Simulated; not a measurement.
We consider zinc-blende CuI, described by PBE0 (plane waves, PAW).

Total energies, extrapolated to zero smearing (they compare only within this program, potentials and cutoff):

| system | energy (eV/atom) |
|---|---|
| zinc-blende CuI, relaxed | -7070.8364 |
| fcc Cu | -6624.2663 |
| solid iodine | -7516.6179 |

Problem. Work out the formation enthalpy per atom.

Solution. ΔH_f ≈ ΔE = -7070.8364 − [1 × (-6624.2663) + 1 × (-7516.6179)]/2 = -0.394 eV/atom (0 K, no vibrations). The reference value is -0.352 ± 0.01 eV/atom (measured, 298 K, copied from a table, unchecked, not corrected to a static lattice; as tabulated in Wang et al. (2021), doi:10.1038/s41598-021-94550-5), a difference of -0.042 eV/atom.

Spin–orbit coupling is left out; its size isn't shown.

The PAW data were made under PBE.

The program is a code for electronic structure.
